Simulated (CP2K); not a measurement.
# C2H5F (SMILES CCF) at PBE0/TZV2P-MOLOPT-PBE0-GTH (core potential), part 2 of 2

CP2K 2026.2. The steps go on from the part before.

## Step 3: The distorted shape

job.inp reads:

```
&FORCE_EVAL
  METHOD QUICKSTEP
  &DFT
    BASIS_SET_FILE_NAME BASIS_MOLOPT_UZH
    BASIS_SET_FILE_NAME BASIS_ADMM_UZH
    POTENTIAL_FILE_NAME POTENTIAL_UZH
    CHARGE 0
    MULTIPLICITY 1
    # Quickstep
    &QS
      METHOD GPW
      EPS_DEFAULT 1.0E-10
    &END QS
    &MGRID
      CUTOFF 400
      REL_CUTOFF 50
      NGRIDS 4
    &END MGRID
    &POISSON
      PERIODIC NONE
      POISSON_SOLVER WAVELET
    &END POISSON
    &SCF
      SCF_GUESS ATOMIC
      EPS_SCF 1.0E-06
      MAX_SCF 100
      ADDED_MOS 10
      &DIAGONALIZATION
        ALGORITHM STANDARD
      &END DIAGONALIZATION
      &MIXING
        METHOD DIRECT_P_MIXING
        ALPHA 0.4
      &END MIXING
    &END SCF
    &XC
      &XC_FUNCTIONAL
        &PBE
          SCALE_X 0.75
          SCALE_C 1.0
        &END PBE
      &END XC_FUNCTIONAL
      # exact exchange
      &HF
        FRACTION 0.25
        &SCREENING
          EPS_SCHWARZ 1.0E-09
          SCREEN_ON_INITIAL_P F
        &END SCREENING
        &INTERACTION_POTENTIAL
          POTENTIAL_TYPE COULOMB
        &END INTERACTION_POTENTIAL
        &MEMORY
          MAX_MEMORY 1050
        &END MEMORY
      &END HF
    &END XC
    &AUXILIARY_DENSITY_MATRIX_METHOD
      ADMM_TYPE ADMMS
      EXCH_CORRECTION_FUNC PBEX
    &END AUXILIARY_DENSITY_MATRIX_METHOD
    &PRINT
      &MOMENTS
        PERIODIC F
        REFERENCE COM
        MAX_MOMENT 1
      &END MOMENTS
      &MO ON
        ENERGIES T
        OCCUPATION_NUMBERS T
        NDIGITS 6
        &EACH
          QS_SCF 0
        &END EACH
        ADD_LAST NUMERIC
      &END MO
      &HIRSHFELD OFF
      &END HIRSHFELD
    &END PRINT
  &END DFT
  &SUBSYS
    # box in angstrom
    &CELL
      ABC [angstrom] 13.1 13.1 13.1
      PERIODIC NONE
    &END CELL
    &COORD
      C      6.008600     7.136150     6.522132
      C      6.818700     5.970150     7.017232
      F      8.103600     6.382850     7.333232
      H      4.996400     6.806650     6.274132
      H      6.684033     7.783533     5.178468
      H      5.940000     7.912250     7.286532
      H      6.904300     5.187750     6.256932
      H      6.384000     5.533250     7.921532
    &END COORD
    &KIND C
      BASIS_SET ORB TZV2P-MOLOPT-PBE0-GTH-q4
      BASIS_SET AUX_FIT admm-tzp-q4
      POTENTIAL GTH-PBE0-q4
    &END KIND
    &KIND F
      BASIS_SET ORB TZV2P-MOLOPT-PBE0-GTH-q7
      BASIS_SET AUX_FIT admm-tzp-q7
      POTENTIAL GTH-PBE0-q7
    &END KIND
    &KIND H
      BASIS_SET ORB TZV2P-MOLOPT-PBE0-GTH-q1
      BASIS_SET AUX_FIT admm-tzp-q1
      POTENTIAL GTH-PBE0-q1
    &END KIND
  &END SUBSYS
&END FORCE_EVAL

&GLOBAL
  PROJECT_NAME job
  RUN_TYPE ENERGY
  PRINT_LEVEL MEDIUM
&END GLOBAL
```

Run with:

```
$ OMP_NUM_THREADS=1 cp2k.psmp -i job.inp -o job.out
```

Log:

```text
CP2K| version string:                                       CP2K version 2026.2
 CP2K| Input file name                                                   job.inp

 GLOBAL| Basis set file name                                    BASIS_MOLOPT_UZH
 GLOBAL| Potential file name                                       POTENTIAL_UZH
 GLOBAL| Coordinate file name                                      __STD_INPUT__
 GLOBAL| Method name                                                        CP2K
 GLOBAL| Project name                                                        job
 GLOBAL| Run type                                                         ENERGY
 GLOBAL| FFT library                                                       FFTW3
 GLOBAL| Diagonalization library                                       ScaLAPACK
 GLOBAL| Global print level                                               MEDIUM
 GLOBAL| Total number of message passing processes                             1
 GLOBAL| Number of threads for this process                                    1
 GLOBAL| CPU model name                                                  UNKNOWN

 CELL| Volume [angstrom^3]:                                          2248.091000
 CELL| Vector a [angstrom]:      13.100     0.000     0.000   |a| =    13.100000
 CELL| Vector b [angstrom]:       0.000    13.100     0.000   |b| =    13.100000
 CELL| Vector c [angstrom]:       0.000     0.000    13.100   |c| =    13.100000
 CELL| Angle (b,c), alpha [degree]:                                    90.000000
 CELL| Angle (a,c), beta  [degree]:                                    90.000000
 CELL| Angle (a,b), gamma [degree]:                                    90.000000
 CELL| Numerically orthorhombic:                                             YES
 CELL| Periodicity                                                          NONE

 GENERATE|  Preliminary Number of Bonds generated:                             0
 GENERATE|  Achieved consistency in connectivity generation.

 DFT| Spin restricted Kohn-Sham (RKS) calculation                            RKS
 DFT| Multiplicity                                                             1
 DFT| Number of spin states                                                    1
 DFT| Charge                                                                   0
 DFT| Self-interaction correction (SIC)                                       NO
 DFT| Cutoffs: density                                              1.000000E-10
 DFT|          gradient                                             1.000000E-10
 DFT|          tau                                                  1.000000E-10
 DFT|          cutoff_smoothing_range                               0.000000E+00
 DFT| XC density smoothing                                                  NONE
 DFT| XC derivatives                                                          PW

 FUNCTIONAL| PBE:

 QS| Method:                                                                 GPW
 QS| Density plane wave grid type                        NON-SPHERICAL FULLSPACE
 QS| Number of grid levels:                                                    4
 QS| Density cutoff [a.u.]:                                                200.0
 QS| Multi grid cutoff [a.u.]: 1) grid level                               200.0
 QS|                           2) grid level                                66.7
 QS|                           3) grid level                                22.2
 QS|                           4) grid level                                 7.4
 QS| Grid level progression factor:                                          3.0
 QS| Relative density cutoff [a.u.]:                                        25.0
 QS| Interaction thresholds: eps_pgf_orb:                                1.0E-05
 QS|                         eps_filter_matrix:                          0.0E+00
 QS|                         eps_core_charge:                            1.0E-12
 QS|                         eps_rho_gspace:                             1.0E-10
 QS|                         eps_rho_rspace:                             1.0E-10
 QS|                         eps_gvg_rspace:                             1.0E-05
 QS|                         eps_ppl:                                    1.0E-02
 QS|                         eps_ppnl:                                   1.0E-07

 ADMM| Specific ADMM type specified                                        ADMMS
 ADMM| Density matrix purification method                                   NONE
 ADMM| Orbital projection with charge constrain
 ADMM| Use Merlot (2014) scaling model
 ADMM| eps_filter                                                0.000000000
 ADMM| Exchange functional in correction term                               PBEX

 ATOMIC KIND INFORMATION

  1. Atomic kind: C                                     Number of atoms:       2

     Orbital Basis Set                                  TZV2P-MOLOPT-PBE0-GTH-q4

       Number of orbital shell sets:                                           1
       Number of orbital shells:                                               9
       Number of primitive Cartesian functions:                                5
       Number of Cartesian basis functions:                                   34
       Number of spherical basis functions:                                   29
       Norm type:                                                              2

     Auxiliary Fit Basis Set                                         admm-tzp-q4

[... 194 lines left out ...]
                  Iteration          Convergence                     Energy [au]
[... 7 lines left out ...]
 Energy components [Hartree]           Total Energy ::           -5.286898937343
                                        Band Energy ::           -1.313420587359
                                     Kinetic Energy ::            3.387679417455
                                   Potential Energy ::           -8.674578354798
[... 1 line left out ...]
                                        Core Energy ::           -8.303638385404
                                          XC Energy ::           -1.379688341517
                                     Coulomb Energy ::            4.396427789578
                       Total Pseudopotential Energy ::          -11.725708161078
                       Local Pseudopotential Energy ::          -12.404103175788
                    Nonlocal Pseudopotential Energy ::            0.678395014711
[... 21 lines left out ...]
                  Iteration          Convergence                     Energy [au]
[... 9 lines left out ...]
 Energy components [Hartree]           Total Energy ::          -23.917276888229
                                        Band Energy ::           -4.153978626398
                                     Kinetic Energy ::           18.755786549371
                                   Potential Energy ::          -42.673063437600
[... 1 line left out ...]
                                        Core Energy ::          -40.685704107657
                                          XC Energy ::           -4.358509403829
                                     Coulomb Energy ::           21.126936623257
                       Total Pseudopotential Energy ::          -59.475932858199
                       Local Pseudopotential Energy ::          -61.172470397229
                    Nonlocal Pseudopotential Energy ::            1.696537539030
[... 20 lines left out ...]
                  Iteration          Convergence                     Energy [au]
[... 6 lines left out ...]
 Energy components [Hartree]           Total Energy ::           -0.423911938253
                                        Band Energy ::           -0.195632195756
                                     Kinetic Energy ::            0.469220914053
                                   Potential Energy ::           -0.893132852305
[... 1 line left out ...]
                                        Core Energy ::           -0.480109948764
                                          XC Energy ::           -0.247093523259
                                     Coulomb Energy ::            0.303291533770
                       Total Pseudopotential Energy ::           -0.967298099767
                       Local Pseudopotential Energy ::           -0.967298099767
                    Nonlocal Pseudopotential Energy ::            0.000000000000
[... 4 lines left out ...]
                       1     0          1.000      -0.195632           -5.323423

 Total Electron Density at R=0:                                         0.233164
 Re-scaling the density matrix to get the right number of electrons
                  # Electrons              Trace(P)               Scaling factor
                           20                20.000                        1.000

 Number of electrons:                                                         20
 Number of occupied orbitals:                                                 10
 Number of molecular orbitals:                                                20

 Number of orbital functions:                                                157
 Number of independent orbital functions:                                    157

 SCF WAVEFUNCTION OPTIMIZATION

  Step     Update method      Time    Convergence         Total energy    Change
  ------------------------------------------------------------------------------

     1 P_Mix/Diag. 0.40E+00    7.4     2.42509038       -35.7998152839 -3.58E+01
     2 P_Mix/Diag. 0.40E+00    6.0     1.32591875       -36.8246737271 -1.02E+00
     3 P_Mix/Diag. 0.40E+00    6.1     0.67212797       -37.5119898861 -6.87E-01
     4 P_Mix/Diag. 0.40E+00    6.1     0.38575094       -37.9039841858 -3.92E-01
     5 P_Mix/Diag. 0.40E+00    5.9     0.22896248       -38.1371967204 -2.33E-01
     6 P_Mix/Diag. 0.40E+00    6.3     0.13603503       -38.2769064206 -1.40E-01
     7 P_Mix/Diag. 0.40E+00    6.2     0.08212712       -38.3607755663 -8.39E-02
     8 DIIS/Diag.  0.17E-02    6.1     0.04939128       -38.4111247467 -5.03E-02
     9 DIIS/Diag.  0.15E-02    5.8     0.00274774       -38.4867274290 -7.56E-02
    10 DIIS/Diag.  0.20E-02    6.0     0.00232505       -38.4867270630  3.66E-07
    11 DIIS/Diag.  0.13E-02    5.7     0.00074986       -38.4867283230 -1.26E-06
    12 DIIS/Diag.  0.21E-03    5.7     0.00024546       -38.4867288982 -5.75E-07
    13 DIIS/Diag.  0.34E-04    5.5     0.00003678       -38.4867289369 -3.88E-08
    14 DIIS/Diag.  0.34E-04    5.6     0.00001741       -38.4867289370 -6.58E-11
    15 DIIS/Diag.  0.27E-05    5.9     0.00000084       -38.4867289374 -3.65E-10

  *** SCF run converged in    15 steps ***

  Electronic density on regular grids:        -19.9999999516        0.0000000484
  Core density on regular grids:               19.9999999989       -0.0000000011
  Total charge density on r-space grids:        0.0000000473
  Total charge density g-space grids:           0.0000000473

  Overlap energy of the core charge distribution:               0.00000131620645
  Self energy of the core charge distribution:                -99.16795045678155
  Core Hamiltonian energy:                                     28.71086328038239
  Hartree energy:                                              41.78008899133519
  Exchange-correlation energy:                                 -7.54849439677987
  Hartree-Fock Exchange energy:                                -2.26123767173735

  Total energy:                                               -38.48672893737474

 MO| EIGENVALUES AND OCCUPATION NUMBERS
 MO|
 MO|  Index      Eigenvalue [a.u.]        Eigenvalue [eV]             Occupation
 MO|      1              -1.232713             -33.543838               2.000000
 MO|      2              -0.790091             -21.499479               2.000000
 MO|      3              -0.643803             -17.518776               2.000000
[... 16 lines of this table left out ...]
 MO|     20               0.254464               6.924327               0.000000
 MO| Sum:                                                              20.000000
 MO| E(Fermi):           -0.321560 a.u.         -8.750088 eV
 MO| Band gap:            0.322557 a.u.          8.777214 eV

 !-----------------------------------------------------------------------------!
                     Mulliken Population Analysis

 #  Atom  Element  Kind  Atomic population                           Net charge
       1     C        1          4.189472                             -0.189472
       2     C        1          3.836996                              0.163004
       3     F        2          7.294692                             -0.294692
[... 4 lines of this table left out ...]
       8     H        3          0.943429                              0.056571
 # Total charge                             20.000000                  0.000000

 !-----------------------------------------------------------------------------!

 ELECTRIC/MAGNETIC MOMENTS
  Reference Point [Bohr]             13.33652658     12.27457923     13.17694171
  Charges
    Electronic=    -20.00000000    Core=    20.00000000    Total=     0.00000000
  Dipoles are based on the traditional operator.
  Dipole moment [Debye]
    X= -0.1933940E+01 Y= -0.6325949E+00 Z= -0.9474494E-01  Total=      2.0369772

 ENERGY| Total FORCE_EVAL ( QS ) energy [hartree]            -38.486728937374743

 MEMORY| Estimated peak process memory [MiB]                                1671

 -------------------------------------------------------------------------------
 ----                             MULTIGRID INFO                            ----
 -------------------------------------------------------------------------------
 count for grid        1:          33169          cutoff [a.u.]          200.00
 count for grid        2:          16833          cutoff [a.u.]           66.67
 count for grid        3:          10781          cutoff [a.u.]           22.22
 count for grid        4:           1606          cutoff [a.u.]            7.41
 total gridlevel count  :          62389

 -------------------------------------------------------------------------------
 -                                                                             -
 -                                T I M I N G                                  -
 -                                                                             -
 -------------------------------------------------------------------------------
 SUBROUTINE                       CALLS  ASD         SELF TIME        TOTAL TIME
                                MAXIMUM       AVERAGE  MAXIMUM  AVERAGE  MAXIMUM
 CP2K                                 1  1.0    0.284    0.284   93.139   93.139
 qs_energies                          1  2.0    0.000    0.000   91.530   91.530
 scf_env_do_scf                       1  3.0    0.000    0.000   90.748   90.748
 scf_env_do_scf_inner_loop           15  4.0    0.001    0.001   90.748   90.748
 qs_ks_update_qs_env                 15  5.0    0.000    0.000   84.060   84.060
 rebuild_ks_matrix                   15  6.0    0.000    0.000   84.059   84.059
 qs_ks_build_kohn_sham_matrix        15  7.0    0.002    0.002   84.059   84.059
 fft_wrap_pw1pw2                    531 10.7    0.010    0.010   58.978   58.978
 fft_wrap_pw1pw2_200                348 11.9    7.323    7.323   57.142   57.142
 qs_vxc_create                       30  8.0    0.001    0.001   48.542   48.542
 xc_vxc_pw_create                    30  9.0    0.683    0.683   48.542   48.542
 xc_pw_derive                       180 11.0    0.002    0.002   31.844   31.844
 fft3d_s                            532 12.7   27.780   27.780   27.787   27.787
 xc_rho_set_and_dset_create          30 10.0    0.471    0.471   24.222   24.222
 xc_pw_divergence                    30 10.0    0.001    0.001   23.430   23.430
 -------------------------------------------------------------------------------

 -------------------------------------------------------------------------------
```

It took 94 s on 1 thread of Arm Neoverse V1, shared host; peak memory 1.8 GiB.

## Step 4: Results

The summary covers parts 1 to 2.

Level: PBE0/TZV2P-MOLOPT-PBE0-GTH (core potential).

| quantity | value |
| --- | --- |
| first shape: total energy | -38.56387 Eh |
| first shape: dipole moment | 1.94 D |
| first shape: HOMO energy | -9.33 eV |
| first shape: LUMO energy | 2.54 eV |
| first shape: HOMO–LUMO gap | 11.88 eV |
| distorted shape: total energy | -38.48673 Eh |
| distorted shape: dipole moment | 2.04 D |
| distorted shape: HOMO energy | -8.75 eV |
| distorted shape: LUMO energy | 0.03 eV |
| distorted shape: HOMO–LUMO gap | 8.78 eV |
| energy change with the C1–H5 bond stretched from 1.092 to 1.637 Å | 2.099 eV |

In words: With the C1–H5 bond stretched from 1.092 to 1.637 Å the energy rises by 2.10 eV (203 kJ/mol). The measured dipole moment is 1.96 D (NIST CCCBDB); the computed value is 0.02 D (1.2 %) too low.
